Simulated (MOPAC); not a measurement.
**C4H6 (SMILES CC1=CC1) at MNDO**

Aim: a structure relaxation of C4H6. 

Program for the calculation: MOPAC 23.2.5.

18 further runs of the same task are left out: 1 that didn't finish, 17 set aside as unsound or not needed.

### Step 1. The system as given

C4H6: 10 atoms, total charge 0, spin state singlet. SMILES: `CC1=CC1`. All atoms were displaced at random from a relaxed shape. The run starts from this shape.

Bond lengths: C1–C2 1.454 Å, C2–C3 1.288 Å, C2–C4 1.527 Å, C3–C4 1.484 Å, C1–H5 1.101 Å, C1–H6 1.106 Å, C1–H7 1.106 Å, C3–H8 1.102 Å, C4–H9 1.082 Å, C4–H10 1.086 Å. Some angles: C1–C2–C3 153.3°, C1–C2–C4 143.8°, C3–C2–C4 62.9°, C2–C3–C4 66.4°, C2–C4–C3 50.6°, C2–C1–H5 111.8°, C2–C1–H6 111.3°, C2–C1–H7 110.3°, C2–C3–H8 148.7°, C4–C3–H8 144.8°.

### Step 2. A structure relaxation at MNDO

Contents of calc.mop:

```
MNDO EF MULLIK CYCLES=300 DISP GRADIENTS GNORM=0.01 AUX(PRECISION=6) THREADS=1
C4H6

C     -1.051834     0.766567    -0.688554
C     -0.089249    -0.127027    -0.065972
C      0.391078    -1.290665     0.207426
C      1.158192    -0.174724     0.813335
H     -1.806861     0.214228    -1.268663
H     -1.592443     1.365575     0.068027
H     -0.535577     1.483762    -1.353083
H      0.347784    -2.383554     0.069662
H      1.051969     0.020385     1.871842
H      2.105447     0.139601     0.383948
```

Command:

```sh
$ mopac calc.mop
```

Q: Predict the results. Wanted: total energy at the end; dipole moment; HOMO energy; LUMO energy; HOMO–LUMO gap; heat of formation.

Answer, from the run:

At MNDO:

| quantity | value |
| --- | --- |
| total energy at the end | -21.84056 Eh |
| dipole moment | 0.41 D |
| HOMO energy | -9.72 eV |
| LUMO energy | 0.81 eV |
| HOMO–LUMO gap | 10.53 eV |
| heat of formation | 53.6 kcal/mol |

In words: At the final geometry: Bond lengths: C1–C2 1.461 Å, C2–C3 1.332 Å, C2–C4 1.519 Å, C3–C4 1.507 Å, C1–H5 1.110 Å, C1–H6 1.111 Å, C1–H7 1.111 Å, C3–H8 1.062 Å, C4–H9 1.097 Å, C4–H10 1.097 Å. Some angles: C1–C2–C3 152.0°, C1–C2–C4 144.6°, C3–C2–C4 63.4°, C2–C3–C4 64.4°, C2–C4–C3 52.2°, C2–C1–H5 111.4°, C2–C1–H6 110.8°, C2–C1–H7 110.8°, C2–C3–H8 151.0°, C4–C3–H8 144.6°. The optimisation took 44 steps and changed the energy by -0.138 eV. Mulliken charges run from -0.21 on C2 to +0.17 on H8. Experiment gives 0.84 D for the dipole moment (NIST CCCBDB), so the computed value is 0.43 D (52 %) too low.

**Sources of the measured values.**

NIST CCCBDB quotes, for the gas: dipole moment 0.84 D.

Cost: the MOPAC run behind this (10 atoms in its input) took 0.12 s of wall time on one thread of Arm Neoverse N1. The host was shared, so the time is rough.
